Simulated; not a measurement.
# CH6Si (singlet): HSE06, B2PLYP, RKS PBE0 over a scan of the distance C1–H5 along a hydrogen transfer, cc-pVDZ, part 2 of 3

Gaussian basis; cc-pVDZ, all electrons in the functionals, frozen cores in the correlation of double hybrids and RPA. Earlier steps stand in the parts before.

## Step 13: B2PLYP, 1.144 Å

The input, in.yaml:

```yaml
crystal:
  periodic: [false, false, false]
  atoms:
    - {symbol: C, position_ang: [-1.925583, 0.038195, -0.000001]}
    - {symbol: H, position_ang: [-2.288789, 1.065495, 0.000000]}
    - {symbol: H, position_ang: [-2.288789, -0.475456, 0.889668]}
    - {symbol: H, position_ang: [-2.288789, -0.475456, -0.889669]}
    - {symbol: H, position_ang: [-0.781583, 0.038195, 0.000000]}
    - {symbol: Si, position_ang: [0.983417, 0.038195, 0.000000]}
    - {symbol: H, position_ang: [1.595597, -0.836090, 1.090013]}
    - {symbol: H, position_ang: [1.595597, -0.836089, -1.090012]}
basis:
  gaussian: {orbitals: cc-pVDZ}
magnetization: {spin_polarized: true, initial_magnetization: 0}
hamiltonian: {xc: {name: B2PLYP}}
correlation: {electrons: outside_noble_gas}
```

Launch:

```console
$ dft run in.yaml --threads 1 --pin off --events-out ev --progress --plain --max-ram 2393MiB
```

The log of the run (excerpt; [...] marks lines left out):

```text
Functional definition: B2PLYP
  name "B2PLYP"
  cite "Grimme, J. Chem. Phys. 124, 034108 (2006) doi:10.1063/1.2148954"
  cite "Becke, Phys. Rev. A 38, 3098 (1988) doi:10.1103/PhysRevA.38.3098"
  cite "Lee, Yang & Parr, Phys. Rev. B 37, 785 (1988) doi:10.1103/PhysRevB.37.785"
[...]
570 factors; integrals over basis functions are off by at most 1.4e-3 eV
[...]
mean field -9002.11012794 eV, -330.8214453523 hartree, gradient 8.4e-6 eV, S^2 0.000000; 2 other end points of the search recorded, 0 dependent functions left out
6 core orbitals not correlated: weight in the atoms' cores, before any rotation towards them, 1.000 or more for the frozen orbitals, at most 0.000 for the correlated occupied ones
reference -9002.11028158 eV, -330.8214509987 hartree; 7, 7 occupied and 49, 49 virtual orbitals, 570 factors
second order -8.82562520 eV of doubles, -0.00000000 eV of singles
Total energy: -9004.49320039 eV, -330.9090216496 hartree
```

It took 4.9 s on 1 thread of Intel Xeon Platinum 8259CL at 2.50GHz, shared host.

From the report: ⟨S²⟩ of the determinant 0.000 (pure singlet: 0.00).

From 1.090 Å: +4.7 kJ/mol.

## Step 14: B2PLYP, 1.198 Å

The input, in.yaml:

```yaml
crystal:
  periodic: [false, false, false]
  atoms:
    - {symbol: C, position_ang: [-1.926763, 0.038195, -0.000001]}
    - {symbol: H, position_ang: [-2.289969, 1.065495, 0.000000]}
    - {symbol: H, position_ang: [-2.289969, -0.475456, 0.889668]}
    - {symbol: H, position_ang: [-2.289968, -0.475456, -0.889669]}
    - {symbol: H, position_ang: [-0.728763, 0.038195, 0.000000]}
    - {symbol: Si, position_ang: [0.982237, 0.038195, 0.000000]}
    - {symbol: H, position_ang: [1.594417, -0.836090, 1.090013]}
    - {symbol: H, position_ang: [1.594418, -0.836089, -1.090012]}
basis:
  gaussian: {orbitals: cc-pVDZ}
magnetization: {spin_polarized: true, initial_magnetization: 0}
hamiltonian: {xc: {name: B2PLYP}}
correlation: {electrons: outside_noble_gas}
```

Same command.

The log of the run (excerpt; [...] marks lines left out):

```text
Functional definition: B2PLYP
  name "B2PLYP"
  cite "Grimme, J. Chem. Phys. 124, 034108 (2006) doi:10.1063/1.2148954"
  cite "Becke, Phys. Rev. A 38, 3098 (1988) doi:10.1103/PhysRevA.38.3098"
  cite "Lee, Yang & Parr, Phys. Rev. B 37, 785 (1988) doi:10.1103/PhysRevB.37.785"
[...]
571 factors; integrals over basis functions are off by at most 1.2e-3 eV
[...]
mean field -9001.96643360 eV, -330.8161646829 hartree, gradient 1.2e-6 eV, S^2 0.000000; 2 other end points of the search recorded, 0 dependent functions left out
6 core orbitals not correlated: weight in the atoms' cores, before any rotation towards them, 1.000 or more for the frozen orbitals, at most 0.000 for the correlated occupied ones
reference -9001.96658734 eV, -330.8161703326 hartree; 7, 7 occupied and 49, 49 virtual orbitals, 571 factors
second order -8.91248657 eV of doubles, -0.00000000 eV of singles
Total energy: -9004.37295871 eV, -330.9046028495 hartree
```

Wall time 7 s (1 thread of Intel Xeon Platinum 8259CL at 2.50GHz, shared host).

From the report: ⟨S²⟩ of the determinant 0.000 (pure singlet: 0.00).

From 1.090 Å: +16.3 kJ/mol.

## Step 15: B2PLYP, 1.252 Å

The input, in.yaml:

```yaml
crystal:
  periodic: [false, false, false]
  atoms:
    - {symbol: C, position_ang: [-1.927942, 0.038195, -0.000001]}
    - {symbol: H, position_ang: [-2.291148, 1.065495, 0.000000]}
    - {symbol: H, position_ang: [-2.291148, -0.475456, 0.889668]}
    - {symbol: H, position_ang: [-2.291148, -0.475456, -0.889669]}
    - {symbol: H, position_ang: [-0.675942, 0.038195, 0.000000]}
    - {symbol: Si, position_ang: [0.981058, 0.038195, 0.000000]}
    - {symbol: H, position_ang: [1.593238, -0.836090, 1.090013]}
    - {symbol: H, position_ang: [1.593238, -0.836089, -1.090012]}
basis:
  gaussian: {orbitals: cc-pVDZ}
magnetization: {spin_polarized: true, initial_magnetization: 0}
hamiltonian: {xc: {name: B2PLYP}}
correlation: {electrons: outside_noble_gas}
```

The command is unchanged.

The log of the run (excerpt; [...] marks lines left out):

```text
Functional definition: B2PLYP
  name "B2PLYP"
  cite "Grimme, J. Chem. Phys. 124, 034108 (2006) doi:10.1063/1.2148954"
  cite "Becke, Phys. Rev. A 38, 3098 (1988) doi:10.1103/PhysRevA.38.3098"
  cite "Lee, Yang & Parr, Phys. Rev. B 37, 785 (1988) doi:10.1103/PhysRevB.37.785"
[...]
572 factors; integrals over basis functions are off by at most 1.2e-3 eV
[...]
mean field -9001.76996179 eV, -330.8089444770 hartree, gradient 2.4e-6 eV, S^2 0.042804; 3 other end points of the search recorded, 0 dependent functions left out
6 core orbitals not correlated: weight in the atoms' cores, before any rotation towards them, 1.000 or more for the frozen orbitals, at most 0.000 for the correlated occupied ones
reference -9001.77011562 eV, -330.8089501302 hartree; 7, 7 occupied and 49, 49 virtual orbitals, 572 factors
second order -8.96187990 eV of doubles, -0.00000000 eV of singles
Total energy: -9004.18982320 eV, -330.8978727434 hartree
```

Wall time 9.5 s (1 thread of Intel Xeon Platinum 8259CL at 2.50GHz, shared host).

From the report: ⟨S²⟩ of the determinant 0.043 (pure singlet: 0.00).

From 1.090 Å: +34.0 kJ/mol.

## Step 16: B2PLYP, 1.306 Å

The input, in.yaml:

```yaml
crystal:
  periodic: [false, false, false]
  atoms:
    - {symbol: C, position_ang: [-1.929122, 0.038195, -0.000001]}
    - {symbol: H, position_ang: [-2.292328, 1.065495, 0.000000]}
    - {symbol: H, position_ang: [-2.292328, -0.475456, 0.889668]}
    - {symbol: H, position_ang: [-2.292327, -0.475456, -0.889669]}
    - {symbol: H, position_ang: [-0.623122, 0.038195, 0.000000]}
    - {symbol: Si, position_ang: [0.979878, 0.038195, 0.000000]}
    - {symbol: H, position_ang: [1.592058, -0.836090, 1.090013]}
    - {symbol: H, position_ang: [1.592059, -0.836089, -1.090012]}
basis:
  gaussian: {orbitals: cc-pVDZ}
magnetization: {spin_polarized: true, initial_magnetization: 0}
hamiltonian: {xc: {name: B2PLYP}}
correlation: {electrons: outside_noble_gas}
```

Same command.

The log of the run (excerpt; [...] marks lines left out):

```text
Functional definition: B2PLYP
  name "B2PLYP"
  cite "Grimme, J. Chem. Phys. 124, 034108 (2006) doi:10.1063/1.2148954"
  cite "Becke, Phys. Rev. A 38, 3098 (1988) doi:10.1103/PhysRevA.38.3098"
  cite "Lee, Yang & Parr, Phys. Rev. B 37, 785 (1988) doi:10.1103/PhysRevB.37.785"
[...]
572 factors; integrals over basis functions are off by at most 1.3e-3 eV
[...]
mean field -9001.54404661 eV, -330.8006422471 hartree, gradient 2.2e-6 eV, S^2 0.172604; 3 other end points of the search recorded, 0 dependent functions left out
6 core orbitals not correlated: weight in the atoms' cores, before any rotation towards them, 1.000 or more for the frozen orbitals, at most 0.000 for the correlated occupied ones
reference -9001.54420050 eV, -330.8006479024 hartree; 7, 7 occupied and 49, 49 virtual orbitals, 572 factors
second order -8.91009453 eV of doubles, -0.00000000 eV of singles
Total energy: -9003.94992602 eV, -330.8890566847 hartree
```

It took 9 s on 1 thread of Intel Xeon Platinum 8259CL at 2.50GHz, shared host.

From the report: ⟨S²⟩ of the determinant 0.173 (pure singlet: 0.00).

From 1.090 Å: +57.1 kJ/mol.

## Step 17: B2PLYP, 1.361 Å

The input, in.yaml:

```yaml
crystal:
  periodic: [false, false, false]
  atoms:
    - {symbol: C, position_ang: [-1.930323, 0.038195, -0.000001]}
    - {symbol: H, position_ang: [-2.293529, 1.065495, 0.000000]}
    - {symbol: H, position_ang: [-2.293529, -0.475456, 0.889668]}
    - {symbol: H, position_ang: [-2.293529, -0.475456, -0.889669]}
    - {symbol: H, position_ang: [-0.569323, 0.038195, 0.000000]}
    - {symbol: Si, position_ang: [0.978677, 0.038195, 0.000000]}
    - {symbol: H, position_ang: [1.590857, -0.836090, 1.090013]}
    - {symbol: H, position_ang: [1.590857, -0.836089, -1.090012]}
basis:
  gaussian: {orbitals: cc-pVDZ}
magnetization: {spin_polarized: true, initial_magnetization: 0}
hamiltonian: {xc: {name: B2PLYP}}
correlation: {electrons: outside_noble_gas}
```

The command is unchanged.

The log of the run (excerpt; [...] marks lines left out):

```text
Functional definition: B2PLYP
  name "B2PLYP"
  cite "Grimme, J. Chem. Phys. 124, 034108 (2006) doi:10.1063/1.2148954"
  cite "Becke, Phys. Rev. A 38, 3098 (1988) doi:10.1103/PhysRevA.38.3098"
  cite "Lee, Yang & Parr, Phys. Rev. B 37, 785 (1988) doi:10.1103/PhysRevB.37.785"
[...]
574 factors; integrals over basis functions are off by at most 1.2e-3 eV
[...]
mean field -9001.30436767 eV, -330.7918342088 hartree, gradient 2.5e-6 eV, S^2 0.323463; 4 other end points of the search recorded, 0 dependent functions left out
6 core orbitals not correlated: weight in the atoms' cores, before any rotation towards them, 1.000 or more for the frozen orbitals, at most 0.000 for the correlated occupied ones
reference -9001.30452153 eV, -330.7918398629 hartree; 7, 7 occupied and 49, 49 virtual orbitals, 574 factors
second order -8.80691779 eV of doubles, -0.00000000 eV of singles
Total energy: -9003.68238933 eV, -330.8792248929 hartree
```

Run time: 9 s. Hardware: 1 thread of Intel Xeon Platinum 8259CL at 2.50GHz, shared host.

From the report: ⟨S²⟩ of the determinant 0.323 (pure singlet: 0.00).

From 1.090 Å: +82.9 kJ/mol.

## Step 18: B2PLYP, 1.415 Å

The input, in.yaml:

```yaml
crystal:
  periodic: [false, false, false]
  atoms:
    - {symbol: C, position_ang: [-1.931503, 0.038195, -0.000001]}
    - {symbol: H, position_ang: [-2.294709, 1.065495, 0.000000]}
    - {symbol: H, position_ang: [-2.294709, -0.475456, 0.889668]}
    - {symbol: H, position_ang: [-2.294708, -0.475456, -0.889669]}
    - {symbol: H, position_ang: [-0.516503, 0.038195, 0.000000]}
    - {symbol: Si, position_ang: [0.977497, 0.038195, 0.000000]}
    - {symbol: H, position_ang: [1.589677, -0.836090, 1.090013]}
    - {symbol: H, position_ang: [1.589678, -0.836089, -1.090012]}
basis:
  gaussian: {orbitals: cc-pVDZ}
magnetization: {spin_polarized: true, initial_magnetization: 0}
hamiltonian: {xc: {name: B2PLYP}}
correlation: {electrons: outside_noble_gas}
```

The command is unchanged.

The log of the run (excerpt; [...] marks lines left out):

```text
Functional definition: B2PLYP
  name "B2PLYP"
  cite "Grimme, J. Chem. Phys. 124, 034108 (2006) doi:10.1063/1.2148954"
  cite "Becke, Phys. Rev. A 38, 3098 (1988) doi:10.1103/PhysRevA.38.3098"
  cite "Lee, Yang & Parr, Phys. Rev. B 37, 785 (1988) doi:10.1103/PhysRevB.37.785"
[...]
574 factors; integrals over basis functions are off by at most 1.2e-3 eV
[...]
mean field -9001.07202108 eV, -330.7832956289 hartree, gradient 2.3e-6 eV, S^2 0.469376; 4 other end points of the search recorded, 0 dependent functions left out
6 core orbitals not correlated: weight in the atoms' cores, before any rotation towards them, 1.000 or more for the frozen orbitals, at most 0.000 for the correlated occupied ones
reference -9001.07217495 eV, -330.7833012836 hartree; 7, 7 occupied and 49, 49 virtual orbitals, 574 factors
second order -8.66613979 eV of doubles, -0.00000000 eV of singles
Total energy: -9003.41203269 eV, -330.8692894696 hartree
```

Wall time 11 s (1 thread of Intel Xeon Platinum 8259CL at 2.50GHz, shared host).

From the report: ⟨S²⟩ of the determinant 0.469 (pure singlet: 0.00).

From 1.090 Å: +109.0 kJ/mol.

## Step 19: B2PLYP, 1.469 Å

The input, in.yaml:

```yaml
crystal:
  periodic: [false, false, false]
  atoms:
    - {symbol: C, position_ang: [-1.932682, 0.038195, -0.000001]}
    - {symbol: H, position_ang: [-2.295888, 1.065495, 0.000000]}
    - {symbol: H, position_ang: [-2.295888, -0.475456, 0.889668]}
    - {symbol: H, position_ang: [-2.295888, -0.475456, -0.889669]}
    - {symbol: H, position_ang: [-0.463682, 0.038195, 0.000000]}
    - {symbol: Si, position_ang: [0.976318, 0.038195, 0.000000]}
    - {symbol: H, position_ang: [1.588498, -0.836090, 1.090013]}
    - {symbol: H, position_ang: [1.588498, -0.836089, -1.090012]}
basis:
  gaussian: {orbitals: cc-pVDZ}
magnetization: {spin_polarized: true, initial_magnetization: 0}
hamiltonian: {xc: {name: B2PLYP}}
correlation: {electrons: outside_noble_gas}
```

Launched as before.

The log of the run (excerpt; [...] marks lines left out):

```text
Functional definition: B2PLYP
  name "B2PLYP"
  cite "Grimme, J. Chem. Phys. 124, 034108 (2006) doi:10.1063/1.2148954"
  cite "Becke, Phys. Rev. A 38, 3098 (1988) doi:10.1103/PhysRevA.38.3098"
  cite "Lee, Yang & Parr, Phys. Rev. B 37, 785 (1988) doi:10.1103/PhysRevB.37.785"
[...]
574 factors; integrals over basis functions are off by at most 1.2e-3 eV
[...]
mean field -9000.84336217 eV, -330.7748925691 hartree, gradient 3.3e-6 eV, S^2 0.596660; 3 other end points of the search recorded, 0 dependent functions left out
6 core orbitals not correlated: weight in the atoms' cores, before any rotation towards them, 1.000 or more for the frozen orbitals, at most 0.000 for the correlated occupied ones
reference -9000.84351603 eV, -330.7748982233 hartree; 7, 7 occupied and 49, 49 virtual orbitals, 574 factors
second order -8.50604287 eV of doubles, -0.00000000 eV of singles
Total energy: -9003.14014761 eV, -330.8592978769 hartree
```

It took 8 s on 1 thread of Intel Xeon Platinum 8259CL at 2.50GHz, shared host.

From the report: ⟨S²⟩ of the determinant 0.597 (pure singlet: 0.00). The determinant is far from a pure spin state, so its energy mixes those of several spin states (harmless only where they are near-degenerate, as at dissociation).

From 1.090 Å: +135.2 kJ/mol.

## Step 20: RKS PBE0, 1.013 Å

The input, in.yaml:

```yaml
crystal:
  periodic: [false, false, false]
  atoms:
    - {symbol: C, position_ang: [-1.922722, 0.038195, -0.000001]}
    - {symbol: H, position_ang: [-2.285928, 1.065495, 0.000000]}
    - {symbol: H, position_ang: [-2.285928, -0.475456, 0.889668]}
    - {symbol: H, position_ang: [-2.285927, -0.475456, -0.889669]}
    - {symbol: H, position_ang: [-0.909722, 0.038195, 0.000000]}
    - {symbol: Si, position_ang: [0.986278, 0.038195, 0.000000]}
    - {symbol: H, position_ang: [1.598458, -0.836090, 1.090013]}
    - {symbol: H, position_ang: [1.598459, -0.836089, -1.090012]}
basis:
  gaussian: {orbitals: cc-pVDZ}
hamiltonian: {xc: {name: PBE0}}
```

Launched as before.

The log of the run (excerpt; [...] marks lines left out):

```text
Functional definition: PBE0
  name "PBE0"
  cite "Adamo & Barone, J. Chem. Phys. 110, 6158 (1999) doi:10.1063/1.478522"
  cite "Perdew, Burke & Ernzerhof, Phys. Rev. Lett. 77, 3865 (1996) doi:10.1103/PhysRevLett.77.3865"
  parent pbe
[...]
572 factors; integrals over basis functions are off by at most 1.2e-3 eV
[...]
mean field -9004.61385711 eV, -330.9134557023 hartree, gradient 1.7e-5 eV, S^2 0.000000; 0 other end points of the search recorded, 0 dependent functions left out
reference -9004.61388370 eV, -330.9134566794 hartree; 13, 13 occupied and 49, 49 virtual orbitals, 572 factors
Total energy: -9004.61388370 eV, -330.9134566794 hartree
```

It took 1.3 s on 1 thread of Intel Xeon Platinum 8259CL at 2.50GHz, shared host.

## Step 21: RKS PBE0, 1.090 Å

The input, in.yaml:

```yaml
crystal:
  periodic: [false, false, false]
  atoms:
    - {symbol: C, position_ang: [-1.924395, 0.038195, -0.000001]}
    - {symbol: H, position_ang: [-2.287601, 1.065495, 0.000000]}
    - {symbol: H, position_ang: [-2.287601, -0.475456, 0.889668]}
    - {symbol: H, position_ang: [-2.287601, -0.475456, -0.889669]}
    - {symbol: H, position_ang: [-0.834779, 0.038195, 0.000000]}
    - {symbol: Si, position_ang: [0.984605, 0.038195, 0.000000]}
    - {symbol: H, position_ang: [1.596785, -0.836090, 1.090013]}
    - {symbol: H, position_ang: [1.596785, -0.836089, -1.090012]}
basis:
  gaussian: {orbitals: cc-pVDZ}
hamiltonian: {xc: {name: PBE0}}
```

The command is unchanged.

The log of the run (excerpt; [...] marks lines left out):

```text
Functional definition: PBE0
  name "PBE0"
  cite "Adamo & Barone, J. Chem. Phys. 110, 6158 (1999) doi:10.1063/1.478522"
  cite "Perdew, Burke & Ernzerhof, Phys. Rev. Lett. 77, 3865 (1996) doi:10.1103/PhysRevLett.77.3865"
  parent pbe
[...]
570 factors; integrals over basis functions are off by at most 1.4e-3 eV
[...]
mean field -9004.74428036 eV, -330.9182486684 hartree, gradient 1.8e-5 eV, S^2 0.000000; 0 other end points of the search recorded, 0 dependent functions left out
reference -9004.74430692 eV, -330.9182496445 hartree; 13, 13 occupied and 49, 49 virtual orbitals, 570 factors
Total energy: -9004.74430692 eV, -330.9182496445 hartree
```

Wall time 2 s (1 thread of Intel Xeon Platinum 8259CL at 2.50GHz, shared host).

## Step 22: RKS PBE0, 1.144 Å

The input, in.yaml:

```yaml
crystal:
  periodic: [false, false, false]
  atoms:
    - {symbol: C, position_ang: [-1.925583, 0.038195, -0.000001]}
    - {symbol: H, position_ang: [-2.288789, 1.065495, 0.000000]}
    - {symbol: H, position_ang: [-2.288789, -0.475456, 0.889668]}
    - {symbol: H, position_ang: [-2.288789, -0.475456, -0.889669]}
    - {symbol: H, position_ang: [-0.781583, 0.038195, 0.000000]}
    - {symbol: Si, position_ang: [0.983417, 0.038195, 0.000000]}
    - {symbol: H, position_ang: [1.595597, -0.836090, 1.090013]}
    - {symbol: H, position_ang: [1.595597, -0.836089, -1.090012]}
basis:
  gaussian: {orbitals: cc-pVDZ}
hamiltonian: {xc: {name: PBE0}}
```

Same command.

The log of the run (excerpt; [...] marks lines left out):

```text
Functional definition: PBE0
  name "PBE0"
  cite "Adamo & Barone, J. Chem. Phys. 110, 6158 (1999) doi:10.1063/1.478522"
  cite "Perdew, Burke & Ernzerhof, Phys. Rev. Lett. 77, 3865 (1996) doi:10.1103/PhysRevLett.77.3865"
  parent pbe
[...]
570 factors; integrals over basis functions are off by at most 1.4e-3 eV
[...]
mean field -9004.70718979 eV, -330.9168856151 hartree, gradient 1.9e-5 eV, S^2 0.000000; 0 other end points of the search recorded, 0 dependent functions left out
reference -9004.70721633 eV, -330.9168865903 hartree; 13, 13 occupied and 49, 49 virtual orbitals, 570 factors
Total energy: -9004.70721633 eV, -330.9168865903 hartree
```

It took 2.2 s on 1 thread of Intel Xeon Platinum 8259CL at 2.50GHz, shared host.

From 1.090 Å: +3.6 kJ/mol.

## Step 23: RKS PBE0, 1.198 Å

The input, in.yaml:

```yaml
crystal:
  periodic: [false, false, false]
  atoms:
    - {symbol: C, position_ang: [-1.926763, 0.038195, -0.000001]}
    - {symbol: H, position_ang: [-2.289969, 1.065495, 0.000000]}
    - {symbol: H, position_ang: [-2.289969, -0.475456, 0.889668]}
    - {symbol: H, position_ang: [-2.289968, -0.475456, -0.889669]}
    - {symbol: H, position_ang: [-0.728763, 0.038195, 0.000000]}
    - {symbol: Si, position_ang: [0.982237, 0.038195, 0.000000]}
    - {symbol: H, position_ang: [1.594417, -0.836090, 1.090013]}
    - {symbol: H, position_ang: [1.594418, -0.836089, -1.090012]}
basis:
  gaussian: {orbitals: cc-pVDZ}
hamiltonian: {xc: {name: PBE0}}
```

Same command.

The log of the run (excerpt; [...] marks lines left out):

```text
Functional definition: PBE0
  name "PBE0"
  cite "Adamo & Barone, J. Chem. Phys. 110, 6158 (1999) doi:10.1063/1.478522"
  cite "Perdew, Burke & Ernzerhof, Phys. Rev. Lett. 77, 3865 (1996) doi:10.1103/PhysRevLett.77.3865"
  parent pbe
[...]
571 factors; integrals over basis functions are off by at most 1.2e-3 eV
[...]
mean field -9004.59678465 eV, -330.9128283008 hartree, gradient 2.0e-5 eV, S^2 0.000000; 0 other end points of the search recorded, 0 dependent functions left out
reference -9004.59681116 eV, -330.9128292751 hartree; 13, 13 occupied and 49, 49 virtual orbitals, 571 factors
Total energy: -9004.59681116 eV, -330.9128292751 hartree
```

It took 1.3 s on 1 thread of Intel Xeon Platinum 8259CL at 2.50GHz, shared host.

From 1.090 Å: +14.2 kJ/mol.

## Step 24: RKS PBE0, 1.252 Å

The input, in.yaml:

```yaml
crystal:
  periodic: [false, false, false]
  atoms:
    - {symbol: C, position_ang: [-1.927942, 0.038195, -0.000001]}
    - {symbol: H, position_ang: [-2.291148, 1.065495, 0.000000]}
    - {symbol: H, position_ang: [-2.291148, -0.475456, 0.889668]}
    - {symbol: H, position_ang: [-2.291148, -0.475456, -0.889669]}
    - {symbol: H, position_ang: [-0.675942, 0.038195, 0.000000]}
    - {symbol: Si, position_ang: [0.981058, 0.038195, 0.000000]}
    - {symbol: H, position_ang: [1.593238, -0.836090, 1.090013]}
    - {symbol: H, position_ang: [1.593238, -0.836089, -1.090012]}
basis:
  gaussian: {orbitals: cc-pVDZ}
hamiltonian: {xc: {name: PBE0}}
```

The command is unchanged.

The log of the run (excerpt; [...] marks lines left out):

```text
Functional definition: PBE0
  name "PBE0"
  cite "Adamo & Barone, J. Chem. Phys. 110, 6158 (1999) doi:10.1063/1.478522"
  cite "Perdew, Burke & Ernzerhof, Phys. Rev. Lett. 77, 3865 (1996) doi:10.1103/PhysRevLett.77.3865"
  parent pbe
[...]
572 factors; integrals over basis functions are off by at most 1.2e-3 eV
[...]
mean field -9004.43289393 eV, -330.9068054283 hartree, gradient 2.0e-5 eV, S^2 0.000000; 0 other end points of the search recorded, 0 dependent functions left out
reference -9004.43292042 eV, -330.9068064015 hartree; 13, 13 occupied and 49, 49 virtual orbitals, 572 factors
Total energy: -9004.43292042 eV, -330.9068064015 hartree
```

It took 2.1 s on 1 thread of Intel Xeon Platinum 8259CL at 2.50GHz, shared host.

From 1.090 Å: +30.0 kJ/mol.

(Part 2 of 3 ends here.)
